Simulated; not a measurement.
# P2 (diphosphorus) at B3LYP/6-31G(d) (spherical functions)

Aim: the vertical ionisation energy of P2 (diphosphorus) at B3LYP/6-31G* (spherical functions), from 2 runs. 

The calculation is run with an electronic-structure code.

16 further runs of the same task are left out: 16 set aside as unsound or not needed.

**Measured values to compare with.**

From NIST CCCBDB, for the gas: vertical ionisation energy 10.62 eV.

The results are compared with them further down.

## (1) The system as given

P2 has 2 atoms, charge 0, and is taken as a singlet. SMILES: `P#P`. Geometry: the measured bond length.

Bond lengths: P1–P2 1.893 Å.

## (2) The energy at B3LYP/6-31G(d) (spherical functions)

File input.yaml:

```yaml
crystal:
  periodic: [false, false, false]
  atoms:
    - {symbol: P, position_ang: [0.000000, 0.000000, 0.000000]}
    - {symbol: P, position_ang: [0.000000, 0.000000, 1.893400]}
basis:
  gaussian: {orbitals: 6-31G_st_-spherical.json}
total_charge: 0
hamiltonian: {xc: {name: B3LYP}}
accuracy: high
output: {orbitals: {seedname: orbitals}}
```

The basis set 6-31G* is read from a file made from the Basis Set Exchange's data (not shown).

Launch:

```
$ dft run input.yaml --threads 1 --pin off --max-ram 3480MiB --events-out events.jsonl --progress --plain --runs-dir runs
```

The log of the run:

```text
Warning: RAYON_NUM_THREADS=1 ignored (pool sized by the plan → 1); use --threads N
Functional definition: B3LYP
  name "B3LYP"
  parameter a0 = 0.2
  parameter ax = 0.72
  parameter ac = 0.81
  exchange = (1 - a0 - ax)*slater_x + ax*b88_x + a0*exact_x
  correlation = (1 - ac)*vwn_rpa_c + ac*lyp_c
608 factors; integrals over basis functions are off by at most 4.1e-9 eV
mean field evaluation 1: about -18576.2779 eV, gradient 1.2e1 eV
mean field evaluation 2: about -18576.4750 eV, gradient 9.1e0 eV
mean field evaluation 4: about -18576.7723 eV, gradient 1.8e-1 eV
mean field evaluation 8: about -18576.7744 eV, gradient 1.4e-3 eV
mean field evaluation 16: about -18576.7744 eV, gradient 1.7e-8 eV
mean field -18576.77437018 eV, -682.6838663140 hartree, gradient 1.7e-8 eV, S^2 0.000000; 0 other end points of the search recorded, 0 dependent functions left out
reference -18576.77439659 eV, -682.6838672846 hartree; 15, 15 occupied and 21, 21 virtual orbitals, 608 factors
Total energy: -18576.77439659 eV, -682.6838672846 hartree
```

It took 0.86 s on 1 thread of Intel Xeon Platinum 8488C (Sapphire Rapids), shared host; peak memory 0.11 GiB.

## (3) The doublet cation

File input.yaml:

```yaml
crystal:
  periodic: [false, false, false]
  atoms:
    - symbol: P
      position_ang: [0.000000, 0.000000, 0.000000]
    - symbol: P
      position_ang: [0.000000, 0.000000, 1.893400]
basis:
  gaussian:
    orbitals: 6-31G_st_-spherical.json
total_charge: 1
magnetization:
  spin_polarized: true
  initial_magnetization: 1
hamiltonian:
  xc: {name: B3LYP}
accuracy: high
output: {orbitals: {seedname: orbitals}}
```

The basis set 6-31G* is read from a file made from the Basis Set Exchange's data (not shown).

Launch:

```
$ dft run input.yaml --threads 1 --pin off --max-ram 3480MiB --events-out events.jsonl --progress --plain --runs-dir runs
```

The log of the run, shortened:

```text
Warning: RAYON_NUM_THREADS=1 ignored (pool sized by the plan → 1); use --threads N
[... 7 set-up lines as earlier in the session ...]
604 factors; integrals over basis functions are off by at most 4.1e-9 eV
mean field evaluation 1: about -18564.0948 eV, gradient 1.6e1 eV
mean field evaluation 2: about -18564.7806 eV, gradient 1.3e1 eV
mean field evaluation 4: about -18565.8963 eV, gradient 3.4e-1 eV
mean field evaluation 8: about -18565.9694 eV, gradient 1.1e-2 eV
mean field evaluation 16: about -18565.9694 eV, gradient 1.5e-6 eV
mean field evaluation 32: about -18566.1157 eV, gradient 9.8e-1 eV
mean field evaluation 64: about -18566.2254 eV, gradient 1.5e-1 eV
mean field -18566.22569682 eV, -682.2962097184 hartree, gradient 9.2e-8 eV, S^2 0.751873; 6 other end points of the search recorded, 0 dependent functions left out
reference -18566.22572283 eV, -682.2962106743 hartree; 15, 14 occupied and 21, 22 virtual orbitals, 604 factors
Total energy: -18566.22572283 eV, -682.2962106743 hartree
```

Wall time 7.2 s (1 thread of Intel Xeon Platinum 8488C (Sapphire Rapids), shared host); peak memory 0.14 GiB.

## (4) Summary of results

Level: B3LYP/6-31G* (spherical functions).

```
                                          quantity          value
                          singlet P2: total energy  -682.68387 Eh
                           singlet P2: HOMO energy       -7.85 eV
                           singlet P2: LUMO energy       -2.71 eV
                         singlet P2: HOMO–LUMO gap        5.14 eV
                      doublet cation: total energy  -682.29621 Eh
doublet cation: HOMO energy (highest over α and β)      -15.06 eV
 doublet cation: LUMO energy (lowest over α and β)      -13.25 eV
                              doublet cation: ⟨S²⟩          0.752
vertical ionisation energy (to the doublet cation)      10.549 eV
```

In words: The vertical ionisation energy comes to 10.55 eV (243 kcal/mol). −ε(HOMO) before ionisation, 7.85 eV, is 2.70 eV below this ionisation energy. The measured vertical value is 10.62 eV (NIST CCCBDB): this level is 0.07 eV (0.7 %) too low.
